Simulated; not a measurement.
**NaH2+ (triplet): one geometry, many settings at a displaced geometry (v2)**

Aim: run NaH2+ (triplet) at one geometry under a spread of methods and options, and see what each costs and gives.

Program: an electronic-structure code, Gaussian basis. Level of theory: the settings change from run to run. These are calculated values, not measurements.

23 further runs of the same task are left out: 4 for a known fault of the program, 10 that didn't finish, 9 set aside as unsound or not needed. Runs told in other sessions of the task aren't counted.

**1. The geometry**

The geometry is a PBE0/def2-TZVP stationary point (not a proven minimum) with its atoms shifted at random (size 0.100 Å).

3 atoms, charge 1, spin multiplicity 3.

Atoms are counted from 1 here; the program's logs count them from 0.

No contacts short enough for the rule that draws bonds.

**2. CCSD(T) on ROHF/6-31++G****

Input file in.yaml:

```yaml
crystal:
  periodic: [false, false, false]
  atoms:
    - {symbol: Na, position_ang: [0.084376, 0.005225, -0.005002]}
    - {symbol: H, position_ang: [-0.080498, 0.013599, -2.620809]}
    - {symbol: H, position_ang: [-0.003878, -0.018825, 2.625811]}
basis:
  gaussian: {orbitals: "6-31++G**"}
total_charge: 1
magnetization: {spin_polarized: false, initial_magnetization: 2}
correlation: {method: ccsd_t, electrons: outside_noble_gas, diis_vectors: 4}
output: {forces: true}
```

The run is started by

```bash
$ dft run in.yaml --threads 1 --pin off --events-out ev --progress --plain --max-ram 2393MiB
```

Log:

```text
Functional definition: HF
  name "HF"
  cite "Fock, Z. Phys. 61, 126 (1930) doi:10.1007/BF01340294"
  parent pbe
  exchange = exact_x
  correlation = 0
301 factors; integrals over basis functions are off by at most 4.6e-4 eV
mean field evaluation 1: about -4425.5699 eV, gradient 5.7e0 eV
mean field evaluation 2: about -4425.5714 eV, gradient 5.7e0 eV
mean field evaluation 4: about -4426.1880 eV, gradient 4.6e-1 eV
mean field evaluation 8: about -4426.1916 eV, gradient 1.4e-2 eV
mean field evaluation 16: about -4426.1912 eV, gradient 1.5e-1 eV
mean field -4426.19162740 eV, -162.6595421267 hartree, gradient 5.6e-6 eV, S^2 2.000000; 0 other end points of the search recorded, 0 dependent functions left out
5 core orbitals not correlated: weight in the atoms' cores, before any rotation towards them, 1.000 or more for the frozen orbitals, at most 0.000 for the correlated occupied ones
reference -4426.19162740 eV, -162.6595421267 hartree; 2, 0 occupied and 28, 30 virtual orbitals, 301 factors
second order -0.00014636 eV of doubles, -0.00000000 eV of singles
cycle   1  -0.00019769 eV  change   -5.1e-5 eV  update   6.8e-4
cycle   2  -0.00022770 eV  change   -3.0e-5 eV  update   2.6e-4
cycle   3  -0.00022775 eV  change   -5.4e-8 eV  update   1.8e-5
cycle   4  -0.00022775 eV  change    1.0e-9 eV  update   1.6e-6
perturbative correction 0.00000000 eV, 0.0000000000 hartree
the calculation of the forces begins
Total energy: -4426.19185515 eV, -162.6595504963 hartree
Atom 0 at     0.084376     0.005225    -0.005002 Å, force     0.002382     0.000119     0.003849 eV/Å
Atom 1 at    -0.080498     0.013599    -2.620809 Å, force    -0.001743     0.000127    -0.033147 eV/Å
Atom 2 at    -0.003878    -0.018825     2.625811 Å, force    -0.000639    -0.000247     0.029298 eV/Å
Dipole moment:     0.012712     0.000793    -0.001505 e Å
```

Wall time 0.48 s (1 thread of Intel Xeon at 2.60GHz, shared host).

From the report: correlation -0.0002 eV; T1 0.000; largest double amplitude 0.00.

**3. CCSD on ROHF/pcseg-2**

Input file in.yaml:

```yaml
crystal:
  periodic: [false, false, false]
  atoms:
    - {symbol: Na, position_ang: [0.084376, 0.005225, -0.005002]}
    - {symbol: H, position_ang: [-0.080498, 0.013599, -2.620809]}
    - {symbol: H, position_ang: [-0.003878, -0.018825, 2.625811]}
basis:
  gaussian: {orbitals: pcseg-2}
total_charge: 1
magnetization: {spin_polarized: false, initial_magnetization: 2}
hamiltonian: {pseudopotentials: {relativity: none}}
correlation: {method: ccsd, electrons: outside_noble_gas}
```

Same command.

Log (excerpt; [...] marks lines left out):

```text
Functional definition: HF
  name "HF"
  cite "Fock, Z. Phys. 61, 126 (1930) doi:10.1007/BF01340294"
  parent pbe
[...]
299 factors; integrals over basis functions are off by at most 1.4e-3 eV
[...]
mean field -4426.47152078 eV, -162.6698280183 hartree, gradient 3.0e-6 eV, S^2 2.000000; 0 other end points of the search recorded, 0 dependent functions left out
5 core orbitals not correlated: weight in the atoms' cores, before any rotation towards them, 1.000 or more for the frozen orbitals, at most 0.000 for the correlated occupied ones
reference -4426.47152078 eV, -162.6698280183 hartree; 2, 0 occupied and 40, 42 virtual orbitals, 299 factors
second order -0.00019169 eV of doubles, -0.00000000 eV of singles
cycle   1  -0.00026333 eV  change   -7.2e-5 eV  update   8.0e-4
[...]
cycle   4  -0.00030955 eV  change    1.8e-8 eV  update   2.1e-6
Total energy: -4426.47183032 eV, -162.6698393940 hartree
```

Run time: 0.3 s. Hardware: 1 thread of Intel Xeon at 2.60GHz, shared host.

From the report: correlation -0.0003 eV; T1 0.000; largest double amplitude 0.00.

**4. CCSDT on ROHF/def2-SVP**

Input file in.yaml:

```yaml
crystal:
  periodic: [false, false, false]
  atoms:
    - {symbol: Na, position_ang: [0.084376, 0.005225, -0.005002]}
    - {symbol: H, position_ang: [-0.080498, 0.013599, -2.620809]}
    - {symbol: H, position_ang: [-0.003878, -0.018825, 2.625811]}
basis:
  gaussian: {orbitals: def2-SVP}
total_charge: 1
magnetization: {spin_polarized: false, initial_magnetization: 2}
correlation: {method: ccsdt, electrons: all}
accuracy: high
```

Launched as before.

Log (excerpt; [...] marks lines left out):

```text
Functional definition: HF
  name "HF"
  cite "Fock, Z. Phys. 61, 126 (1930) doi:10.1007/BF01340294"
  parent pbe
[...]
398 factors; integrals over basis functions are off by at most 4.7e-9 eV
[...]
mean field -4424.95339221 eV, -162.6140378225 hartree, gradient 3.6e-8 eV, S^2 2.000000; 0 other end points of the search recorded, 0 dependent functions left out
reference -4424.95339221 eV, -162.6140378225 hartree; 7, 5 occupied and 18, 20 virtual orbitals, 398 factors
second order -0.01734917 eV of doubles, -0.00000918 eV of singles
cycle   1  -0.01634393 eV  change    1.0e-3 eV  update   2.6e-3
[...]
cycle  13  -0.01686210 eV  change   7.8e-11 eV  update  3.3e-10
Total energy: -4424.97025430 eV, -162.6146574931 hartree
```

Wall time 2.5 s (1 thread of Intel Xeon at 2.60GHz, shared host).

From the report: correlation -0.0169 eV; T1 0.000; largest double amplitude 0.00.

**5. MP2 on UHF/def2-SVP**

Changes to in.yaml since step 4:

```diff
@@ -9,4 +9,4 @@
 total_charge: 1
-magnetization: {spin_polarized: false, initial_magnetization: 2}
-correlation: {method: ccsdt, electrons: all}
-accuracy: high
+magnetization: {spin_polarized: true, initial_magnetization: 2}
+correlation: {method: mp2, electrons: outside_noble_gas}
+scf: {lower_state_search: light}
```

The command is unchanged.

Log:

```text
Functional definition: HF
  name "HF"
  cite "Fock, Z. Phys. 61, 126 (1930) doi:10.1007/BF01340294"
  parent pbe
  exchange = exact_x
  correlation = 0
237 factors; integrals over basis functions are off by at most 6.1e-4 eV
mean field evaluation 1: about -4424.7448 eV, gradient 3.3e0 eV
mean field evaluation 2: about -4424.7464 eV, gradient 3.3e0 eV
mean field evaluation 4: about -4424.9531 eV, gradient 1.3e-1 eV
mean field evaluation 8: about -4424.9534 eV, gradient 3.9e-7 eV
mean field -4424.95339835 eV, -162.6140380481 hartree, gradient 3.9e-7 eV, S^2 2.000000; 0 other end points of the search recorded, 0 dependent functions left out
5 core orbitals not correlated: weight in the atoms' cores, before any rotation towards them, 1.000 or more for the frozen orbitals, at most 0.000 for the correlated occupied ones
reference -4424.95339835 eV, -162.6140380481 hartree; 2, 0 occupied and 18, 20 virtual orbitals, 237 factors
second order -0.00013054 eV of doubles, -0.00000000 eV of singles
Total energy: -4424.95352888 eV, -162.6140428452 hartree
```

Wall time 0.09 s (1 thread of Intel Xeon at 2.60GHz, shared host).

From the report: ⟨S²⟩ of the determinant 2.000 (pure triplet: 2.00).

**6. NEVPT2(10,7)/def2-SVPD**

Input file in.yaml:

```yaml
crystal:
  periodic: [false, false, false]
  atoms:
    - {symbol: Na, position_ang: [0.084376, 0.005225, -0.005002]}
    - {symbol: H, position_ang: [-0.080498, 0.013599, -2.620809]}
    - {symbol: H, position_ang: [-0.003878, -0.018825, 2.625811]}
basis:
  gaussian: {orbitals: def2-SVPD}
total_charge: 1
magnetization: {spin_polarized: false, initial_magnetization: 2}
correlation: {method: sc_nevpt2, electrons: valence, active_space: {window: {electrons: 10, orbitals: 7}}}
output: {forces: true}
```

The command is unchanged.

Log (excerpt; [...] marks lines left out):

```text
Functional definition: HF
  name "HF"
  cite "Fock, Z. Phys. 61, 126 (1930) doi:10.1007/BF01340294"
  parent pbe
[...]
317 factors; integrals over basis functions are off by at most 6.4e-4 eV
[...]
mean field -4425.01670167 eV, -162.6163644024 hartree, gradient 6.2e-7 eV, S^2 2.000000; 0 other end points of the search recorded, 0 dependent functions left out
reference -4425.01670167 eV, -162.6163644024 hartree; 7, 5 occupied and 27, 29 virtual orbitals, 317 factors
state -4425.02225280 eV, -162.6165684025 hartree
state -4425.02225280 eV, -162.6165684025 hartree; corrected -4425.04230296 eV, -162.6173052325 hartree
WARN: 1 active orbitals are nearly empty or full. The corrections depend on them more than the energy does, and are more stable in an active space without them
[...]
Total energy: -4425.04230296 eV, -162.6173052325 hartree
Atom 0 at     0.084376     0.005225    -0.005002 Å, force    -0.000863    -0.000082     0.004061 eV/Å
Atom 1 at    -0.080498     0.013599    -2.620809 Å, force     0.000074     0.000145    -0.019848 eV/Å
Atom 2 at    -0.003878    -0.018825     2.625811 Å, force     0.000788    -0.000063     0.015787 eV/Å
Dipole moment:     0.011299     0.000704    -0.001287 e Å
```

Wall time 0.69 s (1 thread of Intel Xeon at 2.60GHz, shared host).

From the report: 261 determinants; active occupations 2.00, 2.00, 2.00, 2.00, 1.00, 1.00, 0.00. The report marks this result as in doubt.

**7. CASSCF(2,8)/def2-SVPD**

Input file in.yaml:

```yaml
crystal:
  periodic: [false, false, false]
  atoms:
    - {symbol: Na, position_ang: [0.084376, 0.005225, -0.005002]}
    - {symbol: H, position_ang: [-0.080498, 0.013599, -2.620809]}
    - {symbol: H, position_ang: [-0.003878, -0.018825, 2.625811]}
basis:
  gaussian: {orbitals: def2-SVPD, fitting: {mean_field: def2-universal-jkfit}}
total_charge: 1
magnetization: {spin_polarized: false, initial_magnetization: 2}
correlation: {active_space: {window: {electrons: 2, orbitals: 8}}}
scf: {lower_state_search: off}
output: {forces: true}
```

Same command.

Log (excerpt; [...] marks lines left out):

```text
Functional definition: HF
  name "HF"
  cite "Fock, Z. Phys. 61, 126 (1930) doi:10.1007/BF01340294"
  parent pbe
[...]
148 factors; integrals over basis functions are off by at most 6.1e-1 eV
[...]
mean field -4425.01663718 eV, -162.6163620323 hartree, gradient 6.4e-7 eV, S^2 2.000000; 0 other end points of the search recorded, 0 dependent functions left out
reference -4425.01663718 eV, -162.6163620323 hartree; 7, 5 occupied and 27, 29 virtual orbitals, 148 factors
state -4425.01688026 eV, -162.6163709655 hartree
[...]
Total energy: -4425.01688026 eV, -162.6163709655 hartree
Atom 0 at     0.084376     0.005225    -0.005002 Å, force     0.000763     0.000018     0.004131 eV/Å
Atom 1 at    -0.080498     0.013599    -2.620809 Å, force    -0.000846     0.000139    -0.026965 eV/Å
Atom 2 at    -0.003878    -0.018825     2.625811 Å, force     0.000083    -0.000157     0.022834 eV/Å
Dipole moment:     0.011121     0.000693    -0.001262 e Å
Checks for a lower state left out: stability, starts, cluster_reference, orbital_swaps, neighbouring_geometries, increment
```

Wall time 0.45 s (1 thread of Intel Xeon at 2.60GHz, shared host).

From the report: 64 determinants; active occupations 1.00, 1.00, 0.00, 0.00, 0.00, 0.00, 0.00, 0.00.

**8. BCCD/def2-mTZVP**

Input file in.yaml:

```yaml
crystal:
  periodic: [false, false, false]
  atoms:
    - {symbol: Na, position_ang: [0.084376, 0.005225, -0.005002]}
    - {symbol: H, position_ang: [-0.080498, 0.013599, -2.620809]}
    - {symbol: H, position_ang: [-0.003878, -0.018825, 2.625811]}
basis:
  gaussian: {orbitals: def2-mTZVP}
total_charge: 1
magnetization: {spin_polarized: true, initial_magnetization: 2}
hamiltonian: {xc: {name: r2SCAN}}
correlation: {method: bccd, electrons: valence, diis_vectors: 4}
scf: {lower_state_search: off}
```

The command is unchanged.

Log (excerpt; [...] marks lines left out):

```text
Functional definition: r2SCAN
  name "r2SCAN"
  cite "Furness, Kaplan, Ning, Perdew & Sun, J. Phys. Chem. Lett. 11, 8208 (2020) doi:10.1021/acs.jpclett.0c02405"
  cite "Furness, Kaplan, Ning, Perdew & Sun, J. Phys. Chem. Lett. 11, 9248 (2020) doi:10.1021/acs.jpclett.0c03077"
  parent r2scan
[...]
234 factors; integrals over basis functions are off by at most 8.6e-5 eV
[...]
mean field -4437.01263194 eV, -163.0572067085 hartree, gradient 7.7e-7 eV, S^2 2.000001; 0 other end points of the search recorded, 0 dependent functions left out
1 core orbitals not correlated: weight in the atoms' cores, before any rotation towards them, 1.000 or more for the frozen orbitals, at most 0.000 for the correlated occupied ones
reference -4426.42580238 eV, -162.6681478983 hartree; 6, 4 occupied and 13, 15 virtual orbitals, 234 factors
second order -2.01823352 eV of doubles, -0.02864420 eV of singles
cycle   1  -2.03436524 eV  change    1.2e-2 eV  update   2.7e-2
[...]
cycle   6  -2.07324932 eV  change    1.2e-5 eV  update   7.7e-6
Total energy: -4428.49905170 eV, -162.7443384053 hartree
Checks for a lower state left out: stability, starts, cluster_reference, orbital_swaps, neighbouring_geometries, increment
```

It took 0.87 s on 1 thread of Intel Xeon at 2.60GHz, shared host.

From the report: ⟨S²⟩ of the determinant 2.000 (pure triplet: 2.00); correlation -2.0732 eV; largest double amplitude 0.03.

**9. CCSD on ROHF/6-31G***

Input file in.yaml:

```yaml
crystal:
  periodic: [false, false, false]
  atoms:
    - {symbol: Na, position_ang: [0.084376, 0.005225, -0.005002]}
    - {symbol: H, position_ang: [-0.080498, 0.013599, -2.620809]}
    - {symbol: H, position_ang: [-0.003878, -0.018825, 2.625811]}
basis:
  gaussian: {orbitals: "6-31G*"}
total_charge: 1
magnetization: {spin_polarized: false, initial_magnetization: 2}
correlation: {method: ccsd, electrons: valence, diis_vectors: 1}
accuracy: high
scf: {lower_state_search: off}
```

Same command.

Log (excerpt; [...] marks lines left out):

```text
Functional definition: HF
  name "HF"
  cite "Fock, Z. Phys. 61, 126 (1930) doi:10.1007/BF01340294"
  parent pbe
[...]
388 factors; integrals over basis functions are off by at most 2.6e-9 eV
[...]
mean field -4426.17847377 eV, -162.6590587394 hartree, gradient 1.2e-8 eV, S^2 2.000000; 0 other end points of the search recorded, 0 dependent functions left out
1 core orbitals not correlated: weight in the atoms' cores, before any rotation towards them, 1.000 or more for the frozen orbitals, at most 0.000 for the correlated occupied ones
reference -4426.17847377 eV, -162.6590587394 hartree; 6, 4 occupied and 16, 18 virtual orbitals, 388 factors
second order -0.04511540 eV of doubles, -0.00000540 eV of singles
cycle   1  -0.04257844 eV  change    2.5e-3 eV  update   4.4e-3
[...]
cycle  16  -0.04377376 eV  change  -7.2e-10 eV  update   1.0e-9
Total energy: -4426.22224753 eV, -162.6606673954 hartree
Checks for a lower state left out: stability, starts, cluster_reference, orbital_swaps, neighbouring_geometries, increment
```

Run time: 0.42 s. Hardware: 1 thread of Intel Xeon at 2.60GHz, shared host.

From the report: correlation -0.0438 eV; T1 0.001; largest double amplitude 0.00.

**10. BCCD/cc-pVTZ-DK**

Input file in.yaml:

```yaml
crystal:
  periodic: [false, false, false]
  atoms:
    - {symbol: Na, position_ang: [0.084376, 0.005225, -0.005002]}
    - {symbol: H, position_ang: [-0.080498, 0.013599, -2.620809]}
    - {symbol: H, position_ang: [-0.003878, -0.018825, 2.625811]}
basis:
  gaussian: {orbitals: cc-pVTZ-DK}
total_charge: 1
magnetization: {spin_polarized: true, initial_magnetization: 2}
hamiltonian: {xc: {name: PBE}, pseudopotentials: {relativity: scalar}}
correlation: {method: bccd, electrons: outside_noble_gas}
scf: {lower_state_search: full}
output: {forces: true}
```

Launched as before.

Log (excerpt; [...] marks lines left out):

```text
Functional definition: PBE
  name "PBE"
  cite "Perdew, Burke & Ernzerhof, Phys. Rev. Lett. 77, 3865 (1996) doi:10.1103/PhysRevLett.77.3865"
  parent pbe
[...]
340 factors; integrals over basis functions are off by at most 1.5e-3 eV
[...]
mean field -4440.58158809 eV, -163.1883634279 hartree, gradient 7.9e-6 eV, S^2 2.000003; 4 other end points of the search recorded, 0 dependent functions left out
5 core orbitals not correlated: weight in the atoms' cores, before any rotation towards them, 1.000 or more for the frozen orbitals, at most 0.000 for the correlated occupied ones
reference -4432.29286579 eV, -162.8837585018 hartree; 2, 0 occupied and 55, 57 virtual orbitals, 340 factors
second order -0.00044705 eV of doubles, -0.04296443 eV of singles
cycle   1  -0.06166739 eV  change   -1.8e-2 eV  update   1.5e-2
[...]
cycle   6  -0.06266480 eV  change    6.5e-8 eV  update   1.1e-6
[...]
Total energy: -4432.35553059 eV, -162.8860613907 hartree
Relativity: scalar
Atom 0 at     0.084376     0.005225    -0.005002 Å, force     0.000982     0.000033     0.003899 eV/Å
Atom 1 at    -0.080498     0.013599    -2.620809 Å, force    -0.000767     0.000054    -0.014308 eV/Å
Atom 2 at    -0.003878    -0.018825     2.625811 Å, force    -0.000215    -0.000087     0.010408 eV/Å
Dipole moment:     0.011000     0.000687    -0.001440 e Å
```

It took 4.8 s on 1 thread of Intel Xeon at 2.60GHz, shared host; peak memory 0.27 GiB.

From the report: ⟨S²⟩ of the determinant 2.000 (pure triplet: 2.00); correlation -0.0627 eV; largest double amplitude 0.00.

**11. The runs in one table**

 † marks a result that the program doubts.

```csv
level,correlated,functions,energy (eV),time
CCSD(T) on ROHF/6-31++G**,outside noble gas,35,-4426.1919,0.48 s
CCSD on ROHF/pcseg-2,outside noble gas,47,-4426.4718,0.3 s
CCSDT on ROHF/def2-SVP,all,25,-4424.9703,2.5 s
MP2 on UHF/def2-SVP,outside noble gas,25,-4424.9535,0.09 s
"NEVPT2(10,7)/def2-SVPD †",valence,34,-4425.0423,0.69 s
"CASSCF(2,8)/def2-SVPD",,34,-4425.0169,0.45 s
BCCD/def2-mTZVP (on r2SCAN orbitals),valence,20,-4428.4991,0.87 s
CCSD on ROHF/6-31G*,valence,23,-4426.2222,0.42 s
"BCCD/cc-pVTZ-DK (on PBE orbitals, relativity set)",outside noble gas,62,-4432.3555,4.8 s
```

**12. Results**

| quantity | value |
| --- | --- |
| runs | 9 |
| quickest | MP2 on UHF/def2-SVP, 0.09 s |
| slowest | BCCD/cc-pVTZ-DK (on PBE orbitals, relativity set), 4.8 s |

**Reading.** Total energies in different bases, with other cores or another treatment of relativity can't be set against each other. BCCD/cc-pVTZ-DK (on PBE orbitals, relativity set) took 53 times as long as MP2 on UHF/def2-SVP; the jobs differ in more than the method.
